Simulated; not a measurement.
According to plane-wave PAW LDA, ZnTe in the zinc blende structure (F-43m) relaxes to a = 5.995 Å. Te has 4 nearest neighbours from 2.60 Å (tetrahedral); Zn has 4 nearest neighbours from 2.60 Å (tetrahedral). Against the elements it lies at -0.39 eV/atom, with no fitted shifts.

It is gapped at this level: 1.27 eV (direct). The valence maximum lies at Γ and the conduction minimum at Γ. Electrons at the band edge weigh 0.083 mₑ (isotropic).

The bulk modulus is 55.4 GPa. The relaxed-ion elastic constants in GPa are C11 = 78.1, C12 = 44.2, C44 = 35.2. The elastic constants imply a Debye temperature near 233 K. Without the LO–TO term the highest mode at Γ lies at 189 cm⁻¹.

Measured, for comparison: gap (eV) 2.43 [direct; static lattice; as given in Anna Miglio, Véronique Brousseau-Couture, Emile Godbout et al., npj Computational Materials (2020), arXiv:2011.12765] against 1.27 (no spin–orbit coupling); a (Å) 6.104 [room temperature; as given in Martin Albrecht, Beate Paulus, Hermann Stoll, Physical review. B, Condensed matter (1997), arXiv:cond-mat/9706128] against 5.995; B₀ (GPa) 51.0 [room temperature; as given in Determination of phase transition pressures of ZnTe under quasihydrostatic conditions, doi 10.1007/BF00998350 (1994)] against 55.4. The calculation is for a static lattice.

The cell was relaxed with LDA under the symmetry of its start. The references are the lowest solids computed at this level, not always the standard phases. Scalar-relativistic: spin–orbit coupling is off unless named, which matters more the heavier the elements.

Potentials: the later of the program's two PAW sets.
